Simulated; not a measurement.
**Grey tin (α-Sn): properties by level of theory**

Reference values: lattice constant a 6.477 Å (measured, static lattice: zero-point anharmonic expansion removed; as tabulated in Mejia-Rodriguez and Trickey (2018), arXiv:1807.09216); bulk modulus 42.8 GPa (measured, 0 K value with the zero-point phonon effect removed; as tabulated in Mejia-Rodriguez and Trickey (2018), arXiv:1807.09216); band gap 0 eV (measured, temperature not stated, no zero-point or thermal correction; as tabulated in Das et al. (2018), arXiv:1807.05623).

```csv
level (code),lattice constant a (Å),bulk modulus B0 (GPa),band gap (eV)
PBEsol,6.539,…,0.00
r²SCAN+SOC,…,42.4,0.00
PBE0,6.544,…,0.38
```

**Question.** Some entries are withheld; supply them.

**Answer.** 
- PBEsol, bulk modulus B0 (GPa): 41.0
- r²SCAN+SOC, lattice constant a (Å): 6.564
- PBE0, bulk modulus B0 (GPa): 43.8

Differences from the reference values (errors of the level alone only where the reference is corrected to a static lattice):

```tsv
level	lattice constant a (%)	bulk modulus (%)
PBEsol	+0.96	-4.2
r²SCAN+SOC	+1.34	-0.9
PBE0	+1.03	+2.3
```

Nearest: lattice constant a, PBEsol or PBE0; bulk modulus, not ranked (one source).

Computed values are for a static lattice. Levels without +SOC have no spin–orbit coupling; where heavier elements are present it shifts gaps, mostly down, and can invert bands. A gap of zero means that the bands touch or overlap; how far they overlap is not shown.  Band gaps are at the measured cell; lattice constants and bulk moduli come from each level's own equation-of-state fit. Cutoffs and k meshes differ between the levels. The program's density-functional and Hartree–Fock values are scalar-relativistic unless marked +SOC, with PAW data made under PBE.

The program's density-functional and Hartree–Fock values are scalar-relativistic unless marked +SOC, with PAW data made under PBE.

Differences are worked out from the printed values.

The computed numbers hold no vibrational or temperature effects.
